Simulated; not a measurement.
**B₂H (doublet): trial inputs and their diagnosis at distance B1–H3 = 1.840 Å**

3 inputs are run for B₂H (doublet) as typed; the log has to tell whether the result can be used and what must change.

Method: the settings change from run to run; program: unnamed code, Gaussian basis.

22 further runs of the same task are left out: 1 for a known fault of the program, 14 that didn't finish, 7 set aside as unsound or not needed.

### 1 The geometry

The geometry derives from a PBE0/def2-TZVP stationary point (not a proven minimum). One bond is set to the value named and the two fragments are kept rigid.

3 atoms, charge 0, spin multiplicity 2.

Atoms are counted from 1 here; the program's logs count them from 0.

Bond lengths: B1–B2 1.523 Å.

### 2 Input 1

in.yaml

```yaml
crystal:
  periodic: [false, false, false]
  atoms:
    - {symbol: B, position_ang: [0.000000, 0.000000, -0.105763]}
    - {symbol: B, position_ang: [0.000000, 0.000000, -1.628475]}
    - {symbol: H, position_ang: [0.000000, 0.000000, 1.734237]}
basis:
  gaussian: {orbitals: 6-31G}
magnetization: {spin_polarized: false, initial_magnetization: 1}
correlation: {active_space: {window: {electrons: 1, orbitals: 2}, fixed_orbitals: true, states: [{multiplicity: 2, weights: [1, 0.5, 0.5, 1]}]}}
scf: {lower_state_search: light}
```

Run with:

```
$ dft run in.yaml --threads 1 --pin off --events-out ev --progress --plain --max-ram 2393MiB
```

The program printed:

```text
Functional definition: HF
  name "HF"
  cite "Fock, Z. Phys. 61, 126 (1930) doi:10.1007/BF01340294"
  parent pbe
  exchange = exact_x
  correlation = 0
443 factors; integrals over basis functions are off by at most 9.4e-8 eV
mean field evaluation 1: about -1348.1938 eV, gradient 1.2e1 eV
mean field evaluation 2: about -1348.1960 eV, gradient 1.2e1 eV
mean field evaluation 4: about -1349.5162 eV, gradient 2.1e0 eV
mean field evaluation 8: about -1349.6230 eV, gradient 3.8e-4 eV
mean field evaluation 16: about -1348.4391 eV, gradient 4.5e0 eV
mean field evaluation 32: about -1347.9988 eV, gradient 2.4e-6 eV
mean field evaluation 64: about -1347.9988 eV, gradient 1.4e-6 eV
mean field evaluation 96: about -1349.6230 eV, gradient 4.0e-6 eV
mean field evaluation 128: about -1347.9988 eV, gradient 9.4e-6 eV
mean field -1349.96774077 eV, -49.6103994322 hartree, gradient 3.5e-6 eV, S^2 0.750000; 7 other end points of the search recorded, 0 dependent functions left out
reference -1349.96774077 eV, -49.6103994322 hartree; 6, 5 occupied and 14, 15 virtual orbitals, 443 factors
Error: 4 states are sought, and the space of determinants holds 2 states of this symmetry and spin
```

Wall time 0.27 s (1 thread of Arm Neoverse V1, shared host).

What is wrong: The run stopped with an error. It says: «4 states are sought, and the space of determinants holds 2 states of this symmetry and spin». Cure: ask for fewer states or enlarge the space.

### 3 Input 2

in.yaml

```yaml
crystal:
  periodic: [false, false, false]
  atoms:
    - {symbol: B, position_ang: [0.000000, 0.000000, -0.105763]}
    - {symbol: B, position_ang: [0.000000, 0.000000, -1.628475]}
    - {symbol: H, position_ang: [0.000000, 0.000000, 1.734237]}
basis:
  gaussian: {orbitals: 6-31G}
magnetization: {spin_polarized: false, initial_magnetization: 1}
hamiltonian: {pseudopotentials: {relativity: scalar}}
correlation: {method: sc_nevpt2, electrons: outside_noble_gas, active_space: {window: {electrons: 1, orbitals: 9}, states: [{multiplicity: 2, weights: [1, 0.5]}]}}
output: {forces: true}
```

The command is unchanged.

The program printed:

```text
Functional definition: HF
  name "HF"
  cite "Fock, Z. Phys. 61, 126 (1930) doi:10.1007/BF01340294"
  parent pbe
  exchange = exact_x
  correlation = 0
443 factors; integrals over basis functions are off by at most 9.4e-8 eV
mean field evaluation 1: about -1348.5512 eV, gradient 1.2e1 eV
mean field evaluation 2: about -1348.5534 eV, gradient 1.2e1 eV
mean field evaluation 4: about -1349.8729 eV, gradient 2.1e0 eV
mean field evaluation 8: about -1349.9795 eV, gradient 3.8e-4 eV
mean field evaluation 16: about -1348.7902 eV, gradient 4.5e0 eV
mean field evaluation 32: about -1348.3473 eV, gradient 2.5e-6 eV
mean field evaluation 64: about -1348.3473 eV, gradient 1.4e-6 eV
mean field evaluation 96: about -1349.9795 eV, gradient 4.0e-6 eV
mean field evaluation 128: about -1348.3473 eV, gradient 1.6e-4 eV
mean field -1350.31858332 eV, -49.6232926580 hartree, gradient 3.5e-6 eV, S^2 0.750000; 7 other end points of the search recorded, 0 dependent functions left out
reference -1350.31858332 eV, -49.6232926580 hartree; 6, 5 occupied and 14, 15 virtual orbitals, 443 factors
state -1350.24711807 eV, -49.6206663587 hartree
state -1348.11826497 eV, -49.5424324503 hartree
state -1350.24711807 eV, -49.6206663587 hartree; corrected -1352.42217199 eV, -49.7005981160 hartree
state -1348.11826497 eV, -49.5424324503 hartree; corrected -1350.81286643 eV, -49.6414572274 hartree
WARN: 7 active orbitals are nearly empty or full. The corrections depend on them more than the energy does, and are more stable in an active space without them
the calculation of the forces begins
Error: an active orbital is full or empty, and SC-NEVPT2 has no forces then: leave it out of the active space
```

Run time: 0.66 s. Hardware: 1 thread of Arm Neoverse V1, shared host.

Diagnosis: The run stopped with an error. It says: «an active orbital is full or empty, and SC-NEVPT2 has no forces then: leave it out of the active space». Cure: drop the forces, or choose an active space whose orbitals are all partly filled.

### 4 Input 3

in.yaml

```yaml
crystal:
  periodic: [false, false, false]
  atoms:
    - {symbol: B, position_ang: [0.000000, 0.000000, -0.105763]}
    - {symbol: B, position_ang: [0.000000, 0.000000, -1.628475]}
    - {symbol: H, position_ang: [0.000000, 0.000000, 1.734237]}
basis:
  gaussian: {orbitals: 6-31G}
magnetization: {spin_polarized: false, initial_magnetization: 1}
correlation: {active_space: {window: {electrons: 3, orbitals: 3}, places: [1, 2]}}
```

The command is unchanged.

The program printed:

```text
Error: invalid value for `correlation.active_space`: name one of window, places and ras
```

It took 0.03 s on 1 thread of Arm Neoverse V1, shared host.

Diagnosis: The run was refused. The active space is defined twice. Cure: keep one definition.

### 5 How the runs ended

```csv
input,level,ended,cause,time
1,"CASCI(1,2)/6-31G",stopped by an error,"4 states are sought, and the space of determinants holds 2 states of this symmetry and spin",0.27 s
2,"NEVPT2(1,9)/6-31G",stopped by an error,"an active orbital is full or empty, and SC-NEVPT2 has no forces then: leave it out of the active space",0.66 s
3,"CASSCF(3,3)/6-31G",refused,the active space is defined twice,0.03 s
```

2 stopped by an error, 1 refused.
